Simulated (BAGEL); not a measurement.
# PBE0/6-31G(d) (density fitting with cc-pvqz-jkfit, spherical functions) run of C5H10 (1,1-dimethylcyclopropane)

What is the energy change on altering one bond length of C5H10 (1,1-dimethylcyclopropane) at PBE0/6-31G* (density fitting with cc-pvqz-jkfit, spherical functions)? 

Program for the calculation: BAGEL 1.2.2.

2 further runs of the same task are left out: 2 set aside as unsound or not needed. Runs told in other sessions of the task aren't counted.

**The experiment to reproduce.**

NIST CCCBDB quotes, for the gas: dipole moment 0.14 D.

The runs below are set against these values where they give the same quantity.

**1. The system as given**

The species is C5H10 (15 atoms), meant as a singlet with charge 0. SMILES: `CC1(C)CC1`. The shape is that of a PBE0-D4/def2-TZVP optimisation.

Bond lengths: C1–C2 1.505 Å, C2–C3 1.505 Å, C2–C4 1.499 Å, C2–C5 1.499 Å, C4–C5 1.503 Å, C1–H6 1.093 Å, C1–H7 1.094 Å, C1–H8 1.094 Å, C3–H9 1.094 Å, C3–H10 1.093 Å, C3–H11 1.094 Å, C4–H12 1.084 Å, C4–H13 1.084 Å, C5–H14 1.084 Å, C5–H15 1.084 Å. Some angles: C1–C2–C3 114.7°, C1–C2–C4 117.8°, C1–C2–C5 117.8°, C3–C2–C4 117.8°, C3–C2–C5 117.8°, C4–C2–C5 60.2°, C2–C4–C5 59.9°, C2–C5–C4 59.9°, C2–C1–H6 111.3°, C2–C1–H7 111.0°.

**2. A single-point energy at PBE0/6-31G(d) (density fitting with cc-pvqz-jkfit, spherical functions)**

Contents of dft.json:

```json
{ "bagel" : [

{
  "title" : "molecule",
  "basis" : "6-31gs.json",
  "df_basis" : "cc-pvqz-jkfit",
  "angstrom" : true,
  "geometry" : [
    { "atom" : "C", "xyz" : [      -1.132900,      -0.843560,      -0.636260 ] },
    { "atom" : "C", "xyz" : [       0.010570,      -0.058040,      -0.051870 ] },
    { "atom" : "C", "xyz" : [       1.372600,      -0.472900,      -0.540570 ] },
    { "atom" : "C", "xyz" : [      -0.112240,       0.405290,       1.368040 ] },
    { "atom" : "C", "xyz" : [      -0.215430,       1.394290,       0.240680 ] },
    { "atom" : "H", "xyz" : [      -2.092590,      -0.497540,      -0.245300 ] },
    { "atom" : "H", "xyz" : [      -1.160010,      -0.745320,      -1.725980 ] },
    { "atom" : "H", "xyz" : [      -1.039000,      -1.908050,      -0.399820 ] },
    { "atom" : "H", "xyz" : [       1.572780,      -1.521870,      -0.300840 ] },
    { "atom" : "H", "xyz" : [       2.159350,       0.130900,      -0.082280 ] },
    { "atom" : "H", "xyz" : [       1.451680,      -0.358170,      -1.626140 ] },
    { "atom" : "H", "xyz" : [      -1.017640,       0.157450,       1.909590 ] },
    { "atom" : "H", "xyz" : [       0.783030,       0.423880,       1.978450 ] },
    { "atom" : "H", "xyz" : [       0.610250,       2.079970,       0.090560 ] },
    { "atom" : "H", "xyz" : [      -1.190440,       1.813660,       0.021750 ] }
  ]
},

{ "title" : "ks", "xc_func" : "pbe0" },

{ "title" : "print", "file" : "orbitals.molden", "orbitals" : true }

]}
```

The basis set 6-31G* is read from a file made from the Basis Set Exchange's data (not shown).

Launch:

```sh
BAGEL_NUM_THREADS=1 BAGEL dft.json > dft.out
```

What it wrote:

```text
* using 1 threads per process

  ===============================================================
  ===============================================================

  *** Geometry ***

  { "atom" : "C", "xyz" : [     -2.140871,     -1.594097,     -1.202357 ] },
  { "atom" : "C", "xyz" : [      0.019974,     -0.109680,     -0.098020 ] },
  { "atom" : "C", "xyz" : [      2.593838,     -0.893651,     -1.021529 ] },
  { "atom" : "C", "xyz" : [     -0.212103,      0.765887,      2.585221 ] },
  { "atom" : "C", "xyz" : [     -0.407104,      2.634826,      0.454819 ] },
  { "atom" : "H", "xyz" : [     -3.954422,     -0.940214,     -0.463550 ] },
  { "atom" : "H", "xyz" : [     -2.192101,     -1.408451,     -3.261629 ] },
  { "atom" : "H", "xyz" : [     -1.963425,     -3.605692,     -0.755550 ] },
  { "atom" : "H", "xyz" : [      2.972123,     -2.875917,     -0.568505 ] },
  { "atom" : "H", "xyz" : [      4.080580,      0.247365,     -0.155487 ] },
  { "atom" : "H", "xyz" : [      2.743278,     -0.676843,     -3.072959 ] },
  { "atom" : "H", "xyz" : [     -1.923061,      0.297537,      3.608602 ] },
  { "atom" : "H", "xyz" : [      1.479712,      0.801017,      3.738729 ] },
  { "atom" : "H", "xyz" : [      1.153205,      3.930574,      0.171134 ] },
  { "atom" : "H", "xyz" : [     -2.249606,      3.427321,      0.041102 ] },

  Number of auxiliary basis functions:     1040

  Since a DF basis is specified, we compute 2- and 3-index integrals:
    o Being stored without compression. Storage requirement is 0.067 GB

  Number of basis functions:       90
  Number of electrons      :       40

    * METHOD: MOLECULE                             1.59

  *** Kohn-Sham DFT ***

    * Removing 32563 points whose weight is below 1.00e-10
    * Grid points: 191027

  === Nuclear Repulsion ===
   185.3266091729

       - DIIS with orbital gradients will be used.

  === KS iteration (pbe0 / 6-31gs.json) ===
      0       -148.43125491          0.20316738           0.79
      1       -163.24063673          0.10747982           0.75
      2       -144.35692565          0.20636874           0.76
      3       -183.05442402          0.15441377           0.78
      4       -177.87680920          0.16971093           0.74
      5       -177.16108719          0.17249529           0.73
      6       -176.59830023          0.17413855           0.73
      7       -150.11631464          0.14385022           0.77
      8       -153.76795446          0.18485335           0.77
      9       -194.64694701          0.05854948           0.75
     10       -195.39609270          0.03807698           0.76
     11       -196.05360557          0.01915658           0.73
     12       -196.22672856          0.00927239           0.73
     13       -196.27853825          0.00171073           0.74
     14       -196.28019437          0.00069890           0.74
     15       -196.28050343          0.00006782           0.75
     16       -196.28050546          0.00001325           0.79
     17       -196.28050556          0.00000526           0.76
     18       -196.28050557          0.00000181           0.74
     19       -196.28050557          0.00000069           0.74
     20       -196.28050557          0.00000012           0.74
     21       -196.28050557          0.00000004           0.77
     22       -196.28050557          0.00000001           0.74
    * SCF iteration converged.

    * Permanent dipole moment:
           (   -0.005532,     0.030375,     0.027134) a.u.

    * METHOD: KS                                  19.00

    * METHOD: PRINT                                0.02

  ===============================================================
```

It took 21 s on 1 thread of Arm Neoverse V1, shared host; peak memory 0.78 GiB.

**3. The distorted shape**

Contents of input.json:

```json
{ "bagel": [

{
  "title": "molecule",
  "basis": "6-31gs.json",
  "df_basis": "cc-pvqz-jkfit",
  "angstrom": true,
  "geometry": [
    { "atom": "C", "xyz": [   -0.861311,   -0.769216,   -0.798707 ] },
    { "atom": "C", "xyz": [    0.282159,    0.016304,   -0.214317 ] },
    { "atom": "C", "xyz": [    1.644189,   -0.398556,   -0.703017 ] },
    { "atom": "C", "xyz": [    0.159349,    0.479634,    1.205593 ] },
    { "atom": "C", "xyz": [    0.056159,    1.468634,    0.078233 ] },
    { "atom": "H", "xyz": [   -1.821001,   -0.423196,   -0.407747 ] },
    { "atom": "H", "xyz": [   -0.888421,   -0.670976,   -1.888427 ] },
    { "atom": "H", "xyz": [   -0.767411,   -1.833706,   -0.562267 ] },
    { "atom": "H", "xyz": [    1.844369,   -1.447526,   -0.463287 ] },
    { "atom": "H", "xyz": [    2.430939,    0.205244,   -0.244727 ] },
    { "atom": "H", "xyz": [    1.723269,   -0.283826,   -1.788587 ] },
    { "atom": "H", "xyz": [   -1.017640,    0.157450,    1.909590 ] },
    { "atom": "H", "xyz": [    1.054619,    0.498224,    1.816003 ] },
    { "atom": "H", "xyz": [    0.881839,    2.154314,   -0.071887 ] },
    { "atom": "H", "xyz": [   -0.918851,    1.888004,   -0.140697 ] }
  ]
},
{
  "title": "ks",
  "xc_func": "pbe0"
},
{
  "title": "print",
  "file": "orbitals.molden",
  "orbitals": true
}

]}
```

The basis set 6-31G* is read from a file made from the Basis Set Exchange's data (not shown).

Launch:

```sh
BAGEL_NUM_THREADS=1 BAGEL input.json > input.out
```

What it wrote:

```text
* using 1 threads per process

  ===============================================================
  ===============================================================

  *** Geometry ***

  { "atom" : "C", "xyz" : [     -1.627642,     -1.453608,     -1.509337 ] },
  { "atom" : "C", "xyz" : [      0.533203,      0.030810,     -0.405000 ] },
  { "atom" : "C", "xyz" : [      3.107067,     -0.753162,     -1.328510 ] },
  { "atom" : "C", "xyz" : [      0.301126,      0.906377,      2.278241 ] },
  { "atom" : "C", "xyz" : [      0.106125,      2.775316,      0.147839 ] },
  { "atom" : "H", "xyz" : [     -3.441193,     -0.799725,     -0.770530 ] },
  { "atom" : "H", "xyz" : [     -1.678872,     -1.267961,     -3.568610 ] },
  { "atom" : "H", "xyz" : [     -1.450197,     -3.465202,     -1.062531 ] },
  { "atom" : "H", "xyz" : [      3.485352,     -2.735428,     -0.875486 ] },
  { "atom" : "H", "xyz" : [      4.593809,      0.387855,     -0.462467 ] },
  { "atom" : "H", "xyz" : [      3.256506,     -0.536353,     -3.379940 ] },
  { "atom" : "H", "xyz" : [     -1.923061,      0.297537,      3.608602 ] },
  { "atom" : "H", "xyz" : [      1.992941,      0.941507,      3.431748 ] },
  { "atom" : "H", "xyz" : [      1.666434,      4.071063,     -0.135847 ] },
  { "atom" : "H", "xyz" : [     -1.736377,      3.567810,     -0.265879 ] },

  Number of auxiliary basis functions:     1040

  Since a DF basis is specified, we compute 2- and 3-index integrals:
    o Being stored without compression. Storage requirement is 0.067 GB

  Number of basis functions:       90
  Number of electrons      :       40

    * METHOD: MOLECULE                             1.59

  *** Kohn-Sham DFT ***

    * Removing 32162 points whose weight is below 1.00e-10
    * Grid points: 191428

  === Nuclear Repulsion ===
   184.1157815733

       - DIIS with orbital gradients will be used.

  === KS iteration (pbe0 / 6-31gs.json) ===
      0       -148.45882224          0.20117881           0.75
      1       -163.34271955          0.10532300           0.74
      2       -142.69658918          0.21812953           0.73
      3       -172.01716324          0.17839028           0.75
      4       -178.83854299          0.16886230           0.73
      5       -181.80479065          0.15639549           0.76
      6       -178.84806608          0.16004056           0.73
      7       -157.40847918          0.12815722           0.73
      8       -160.84539025          0.17077870           0.74
      9       -194.54765618          0.05804351           0.75
     10       -194.86995039          0.05032527           0.75
     11       -195.32363363          0.04014443           0.73
     12       -195.94371289          0.02175589           0.74
     13       -196.22525275          0.00543433           0.76
     14       -196.23913006          0.00247301           0.75
     15       -196.24239601          0.00042998           0.75
     16       -196.24249730          0.00010243           0.77
     17       -196.24250192          0.00003525           0.73
     18       -196.24250251          0.00001291           0.74
     19       -196.24250258          0.00000380           0.76
     20       -196.24250259          0.00000117           0.75
     21       -196.24250259          0.00000030           0.71
     22       -196.24250259          0.00000009           0.73
     23       -196.24250259          0.00000004           0.73
     24       -196.24250259          0.00000001           0.75
     25       -196.24250259          0.00000000           0.74
    * SCF iteration converged.

    * Permanent dipole moment:
           (   -0.086192,     0.006284,     0.123290) a.u.

    * METHOD: KS                                  20.99

    * METHOD: PRINT                                0.02

  ===============================================================
```

It took 23 s on 1 thread of Arm Neoverse V1, shared host; peak memory 0.78 GiB.

**4. What came out**

Level: PBE0/6-31G* (density fitting with cc-pvqz-jkfit, spherical functions).

```
                                                          quantity          value
                                         first shape: total energy  -196.28051 Eh
                                        first shape: dipole moment         0.10 D
                                          first shape: HOMO energy       -7.40 eV
                                          first shape: LUMO energy        2.82 eV
                                        first shape: HOMO–LUMO gap       10.22 eV
                                     distorted shape: total energy  -196.24250 Eh
                                    distorted shape: dipole moment         0.38 D
                                      distorted shape: HOMO energy       -7.44 eV
                                      distorted shape: LUMO energy        1.73 eV
                                    distorted shape: HOMO–LUMO gap        9.17 eV
energy change with the C4–H12 bond stretched from 1.084 to 1.409 Å       1.034 eV
```

In words: With the C4–H12 bond stretched from 1.084 to 1.409 Å the energy rises by 1.03 eV (100 kJ/mol). The first shape isn't relaxed at this level, so the change isn't measured from a minimum. Experiment gives 0.14 D for the dipole moment (NIST CCCBDB), so the computed value is 0.04 D (25 %) too low.
